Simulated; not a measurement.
**NaB+ (doublet): one geometry, many settings at distance B1–Na2 = 7.718 Å**

What do other methods and options give for NaB+ (doublet) at this geometry, and how long do they take?

Method: the settings change from run to run; program: unnamed code, Gaussian basis.

47 further runs of the same task are left out: 16 for a known fault of the program, 28 that didn't finish, 3 set aside as unsound or not needed.

**1. The system**

The geometry derives from a PBE0/def2-TZVP stationary point (not a proven minimum). One bond is set to the value named and the two fragments are kept rigid.

2 atoms, charge 1, spin multiplicity 2.

Atoms are counted from 1 here; the program's logs count them from 0.

No contacts short enough for the rule that draws bonds.

**2. CCSD(T) on UHF/STO-3G**

in.yaml

```yaml
crystal:
  periodic: [false, false, false]
  atoms:
    - {symbol: B, position_ang: [0.000000, 0.000000, 0.000000]}
    - {symbol: Na, position_ang: [0.000000, 0.000000, 7.718000]}
basis:
  gaussian: {orbitals: STO-3G}
total_charge: 1
magnetization: {spin_polarized: true, initial_magnetization: 1}
correlation: {method: ccsd_t, electrons: valence}
```

Launch:

```console
$ dft run in.yaml --threads 1 --pin off --events-out ev --progress --plain --max-ram 2393MiB
```

Log:

```text
Functional definition: HF
  name "HF"
  cite "Fock, Z. Phys. 61, 126 (1930) doi:10.1007/BF01340294"
  parent pbe
  exchange = exact_x
  correlation = 0
140 factors; integrals over basis functions are off by at most 4.6e-5 eV
mean field evaluation 1: about -5005.0005 eV, gradient 5.3e0 eV
mean field evaluation 2: about -5005.0006 eV, gradient 5.3e0 eV
mean field evaluation 4: about -5005.1015 eV, gradient 1.1e-1 eV
mean field evaluation 8: about -5005.1021 eV, gradient 5.2e-5 eV
mean field evaluation 16: about -5005.1021 eV, gradient 1.1e-2 eV
mean field evaluation 32: about -5005.0938 eV, gradient 4.6e-2 eV
mean field evaluation 64: about -5005.0847 eV, gradient 1.3e-1 eV
mean field evaluation 96: about -5005.0851 eV, gradient 9.8e-7 eV
mean field -5005.10209225 eV, -183.9341093103 hartree, gradient 7.4e-7 eV, S^2 0.750000; 9 other end points of the search recorded, 0 dependent functions left out
determinant -5005.10209225 eV, -183.9341093103 hartree, with singles and doubles -5007.25433213 eV, -184.0132026670 hartree
determinant -5005.08510213 eV, -183.9334849346 hartree, with singles and doubles -5007.23827622 eV, -184.0126126229 hartree
determinant -5005.10209225 eV, -183.9341093103 hartree, with singles and doubles -5007.25374772 eV, -184.0131811902 hartree
determinant -5005.08510213 eV, -183.9334849346 hartree, with singles and doubles -5007.23735725 eV, -184.0125788514 hartree
2 core orbitals not correlated: weight in the atoms' cores, before any rotation towards them, 1.000 or more for the frozen orbitals, at most 0.000 for the correlated occupied ones
reference -5005.10209225 eV, -183.9341093103 hartree; 6, 5 occupied and 6, 7 virtual orbitals, 140 factors
second order -1.54127529 eV of doubles, -0.00000000 eV of singles
cycle   1  -2.15166039 eV  change   -4.9e-6 eV  update   1.4e-6
perturbative correction -0.04449764 eV, -0.0016352580 hartree
Total energy: -5007.29825028 eV, -184.0148166291 hartree
```

Wall time 0.42 s (1 thread of Arm Neoverse V1, shared host).

From the report: ⟨S²⟩ of the determinant 0.750 (pure doublet: 0.75); correlation -2.1962 eV; T1 0.005; largest double amplitude 0.18.

**3. BCCD(T) on ROHF/def2-SVP**

in.yaml

```yaml
crystal:
  periodic: [false, false, false]
  atoms:
    - {symbol: B, position_ang: [0.000000, 0.000000, 0.000000]}
    - {symbol: Na, position_ang: [0.000000, 0.000000, 7.718000]}
basis:
  gaussian: {orbitals: def2-SVP}
total_charge: 1
magnetization: {spin_polarized: false, initial_magnetization: 1}
correlation: {method: bccd_t, electrons: outside_noble_gas}
scf: {lower_state_search: light}
```

Launched as before.

Log:

```text
Functional definition: HF
  name "HF"
  cite "Fock, Z. Phys. 61, 126 (1930) doi:10.1007/BF01340294"
  parent pbe
  exchange = exact_x
  correlation = 0
279 factors; integrals over basis functions are off by at most 1.4e-4 eV
mean field evaluation 1: about -5064.1934 eV, gradient 4.8e0 eV
mean field evaluation 2: about -5064.1957 eV, gradient 4.8e0 eV
mean field evaluation 4: about -5064.2850 eV, gradient 3.3e0 eV
mean field evaluation 8: about -5064.3201 eV, gradient 2.4e0 eV
mean field evaluation 16: about -5064.1934 eV, gradient 4.8e0 eV
mean field evaluation 32: about -5064.3662 eV, gradient 1.3e-4 eV
mean field evaluation 64: about -5064.3658 eV, gradient 5.6e-2 eV
mean field evaluation 96: about -5061.2173 eV, gradient 1.7e-1 eV
mean field evaluation 128: about -5064.3330 eV, gradient 4.8e-6 eV
mean field -5064.36616803 eV, -186.1120239244 hartree, gradient 1.2e-6 eV, S^2 0.750000; 9 other end points of the search recorded, 0 dependent functions left out
mean field evaluation 160: about -5064.4315 eV, gradient 6.3e-2 eV
mean field evaluation 192: about -5064.4340 eV, gradient 1.4e-1 eV
determinant -5064.36616803 eV, -186.1120239244 hartree, with singles and doubles -5066.02389296 eV, -186.1729441920 hartree
determinant -5064.33299472 eV, -186.1108048277 hartree, with singles and doubles -5065.99395728 eV, -186.1718440759 hartree
determinant -5061.21889774 eV, -185.9963638744 hartree, with no singles and doubles
determinant -5064.36616803 eV, -186.1120239244 hartree, with singles and doubles -5065.99037719 eV, -186.1717125102 hartree
determinant -5064.33299472 eV, -186.1108048277 hartree, with singles and doubles -5065.96002832 eV, -186.1705972098 hartree
determinant -5064.36616803 eV, -186.1120239244 hartree, with singles and doubles -5065.99100383 eV, -186.1717355388 hartree
determinant -5064.33299472 eV, -186.1108048277 hartree, with singles and doubles -5065.96047451 eV, -186.1706136068 hartree
6 core orbitals not correlated: weight in the atoms' cores, before any rotation towards them, 1.000 or more for the frozen orbitals, at most 0.000 for the correlated occupied ones
reference -5064.36616803 eV, -186.1120239244 hartree; 2, 1 occupied and 21, 22 virtual orbitals, 279 factors
second order -0.99747024 eV of doubles, -0.05450239 eV of singles
cycle   1  -1.62662301 eV  change   -1.8e-3 eV  update   1.4e-3
cycle   2  -1.62591693 eV  change    7.1e-4 eV  update   3.5e-4
cycle   3  -1.62553755 eV  change    3.8e-4 eV  update   1.1e-4
cycle   4  -1.62547504 eV  change    6.3e-5 eV  update   2.8e-5
cycle   5  -1.62546873 eV  change    6.3e-6 eV  update   9.4e-6
cycle   6  -1.62546889 eV  change   -1.5e-7 eV  update   5.5e-6
cycle   7  -1.62547161 eV  change   -2.7e-6 eV  update   2.5e-6
cycle   8  -1.62547278 eV  change   -1.2e-6 eV  update   9.7e-7
perturbative correction -0.02365595 eV, -0.0008693402 hartree
Total energy: -5066.01529676 eV, -186.1726282874 hartree
```

Run time: 0.84 s. Hardware: 1 thread of Arm Neoverse V1, shared host.

From the report: correlation -1.6491 eV; largest double amplitude 0.14.

**4. CCSDT(Q)/B on ROHF/def2-SVP**

in.yaml: that of step 3 with these lines changed.

```diff
@@ -9,3 +9,4 @@
 magnetization: {spin_polarized: false, initial_magnetization: 1}
-correlation: {method: bccd_t, electrons: outside_noble_gas}
-scf: {lower_state_search: light}
+correlation: {method: ccsdt_q_b, electrons: outside_noble_gas, diis_vectors: 2}
+accuracy: high
+scf: {omitted_lower_state_checks: [cluster_reference]}
```

The command is unchanged.

Log:

```text
Functional definition: HF
  name "HF"
  cite "Fock, Z. Phys. 61, 126 (1930) doi:10.1007/BF01340294"
  parent pbe
  exchange = exact_x
  correlation = 0
these checks for a lower state are left out or cut short: cluster_reference
429 factors; integrals over basis functions are off by at most 3.7e-9 eV
mean field evaluation 1: about -5064.1934 eV, gradient 4.8e0 eV
mean field evaluation 2: about -5064.1957 eV, gradient 4.8e0 eV
mean field evaluation 4: about -5064.2851 eV, gradient 3.3e0 eV
mean field evaluation 8: about -5064.3201 eV, gradient 2.4e0 eV
mean field evaluation 16: about -5064.3662 eV, gradient 8.8e-9 eV
mean field evaluation 32: about -5064.3500 eV, gradient 1.3e-1 eV
mean field evaluation 64: about -5064.3330 eV, gradient 3.8e-5 eV
mean field -5064.36617471 eV, -186.1120241699 hartree, gradient 2.4e-8 eV, S^2 0.750000; 7 other end points of the search recorded, 0 dependent functions left out
6 core orbitals not correlated: weight in the atoms' cores, before any rotation towards them, 1.000 or more for the frozen orbitals, at most 0.000 for the correlated occupied ones
reference -5064.36617471 eV, -186.1120241699 hartree; 2, 1 occupied and 21, 22 virtual orbitals, 429 factors
second order -0.99750201 eV of doubles, -0.05450354 eV of singles
cycle   1  -1.38642892 eV  change   -3.3e-1 eV  update   6.2e-2
cycle   2  -1.63916025 eV  change   -2.5e-1 eV  update   3.2e-2
cycle   3  -1.65704815 eV  change   -1.8e-2 eV  update   6.3e-3
cycle   4  -1.65891328 eV  change   -1.9e-3 eV  update   1.2e-3
cycle   5  -1.65842787 eV  change    4.9e-4 eV  update   4.8e-4
cycle   6  -1.65843758 eV  change   -9.7e-6 eV  update   2.1e-4
cycle   7  -1.65842099 eV  change    1.7e-5 eV  update   1.5e-4
cycle   8  -1.65849228 eV  change   -7.1e-5 eV  update   8.4e-5
cycle   9  -1.65852396 eV  change   -3.2e-5 eV  update   3.1e-5
cycle  10  -1.65853553 eV  change   -1.2e-5 eV  update   1.8e-5
cycle  11  -1.65854208 eV  change   -6.5e-6 eV  update   9.6e-6
cycle  12  -1.65854122 eV  change    8.6e-7 eV  update   5.2e-6
cycle  13  -1.65854139 eV  change   -1.7e-7 eV  update   3.7e-6
cycle  14  -1.65854090 eV  change    4.9e-7 eV  update   2.1e-6
cycle  15  -1.65854072 eV  change    1.8e-7 eV  update   1.4e-6
cycle  16  -1.65854050 eV  change    2.2e-7 eV  update   8.7e-7
cycle  17  -1.65854046 eV  change    4.0e-8 eV  update   6.0e-7
cycle  18  -1.65854037 eV  change    9.5e-8 eV  update   4.3e-7
cycle  19  -1.65854033 eV  change    4.3e-8 eV  update   2.5e-7
cycle  20  -1.65854028 eV  change    4.5e-8 eV  update   1.9e-7
cycle  21  -1.65854024 eV  change    3.7e-8 eV  update   1.3e-7
cycle  22  -1.65854022 eV  change    2.2e-8 eV  update   1.0e-7
cycle  23  -1.65854024 eV  change   -1.4e-8 eV  update   6.0e-8
cycle  24  -1.65854019 eV  change    4.7e-8 eV  update   4.6e-8
cycle  25  -1.65854018 eV  change    1.2e-8 eV  update   3.8e-8
cycle  26  -1.65854021 eV  change   -3.0e-8 eV  update   2.9e-8
cycle  27  -1.65854019 eV  change    2.1e-8 eV  update   2.4e-8
cycle  28  -1.65854023 eV  change   -4.2e-8 eV  update   1.9e-8
cycle  29  -1.65854024 eV  change   -1.6e-8 eV  update   1.2e-8
cycle  30  -1.65854026 eV  change   -1.8e-8 eV  update   8.6e-9
cycle  31  -1.65854026 eV  change   -1.4e-9 eV  update   4.4e-9
cycle  32  -1.65854026 eV  change   2.4e-10 eV  update   2.9e-9
cycle  33  -1.65854026 eV  change   4.9e-10 eV  update   4.9e-9
cycle  34  -1.65854026 eV  change   5.4e-10 eV  update   3.2e-9
cycle  35  -1.65854026 eV  change   2.1e-10 eV  update   1.6e-9
cycle  36  -1.65854026 eV  change   2.3e-10 eV  update  3.5e-10
cycle  37  -1.65854026 eV  change   9.1e-11 eV  update  7.2e-10
cycle  38  -1.65854026 eV  change   8.6e-11 eV  update  6.2e-10
cycle  39  -1.65854026 eV  change   3.6e-11 eV  update  3.1e-10
perturbative correction 0.00000000 eV, 0.0000000000 hartree
Total energy: -5066.02471497 eV, -186.1729744003 hartree
Checks for a lower state left out: cluster_reference
```

Wall time 1.7 s (1 thread of Arm Neoverse V1, shared host).

From the report: correlation -1.6585 eV; T1 0.020; largest double amplitude 0.14.

(Continued in part 2 of 2.)
